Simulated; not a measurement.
With plane-wave PAW r²SCAN, CdIn2Te4 in the tetragonal phase (I-4; Cd on 2a, In on 2b, In on 2d, Te on 8g) relaxes to a = 6.361 Å, c = 12.581 Å. Cd has 4 nearest neighbours from 2.85 Å (tetrahedral); In on 2b has 4 nearest neighbours from 2.82 Å (tetrahedral); In on 2d has 4 nearest neighbours from 2.82 Å (tetrahedral); Te has 3 nearest neighbours from 2.82 Å (trigonal pyramidal). Its formation energy from the elements is -0.51 eV/atom, with no fitted shifts.

The Kohn–Sham gap is 1.35 eV (direct). The valence maximum lies at Γ and the conduction minimum at Γ. The screened hybrid HSE06 puts the gap at 1.66 eV. Gap from r²SCAN with spin–orbit coupling: 1.08 eV. The electron mass is 0.12, 0.12, 0.16 mₑ (principal values).

The bulk modulus is 25.4 GPa. Bader charges are Cd +0.59, In +0.82, Te -0.56 e.

Measured, for comparison: gap (eV) 1.26 [temperature not stated; as given in Sangtae Kim, Miso Lee, Changho Hong et al., Scientific Data (2020), doi:10.1038/s41597-020-00723-8] against 1.35 (1.08 with spin–orbit coupling); HSE06 1.66. The calculation is for a static lattice.

The first step of the workflow began from a Materials Project structure, measured or hypothetical; the Crystallography Open Database files this formula in space group No. 82, but the cells were not matched. Whether it is the stable phase at ambient conditions was not checked. The r²SCAN relaxation kept the symmetry of its start; its stability against distortions is not shown here. The references are the lowest solids computed at this level, not always the standard phases. Scalar-relativistic: spin–orbit coupling is off unless named, which matters more the heavier the elements.

Potentials: the later of the program's two PAW sets.
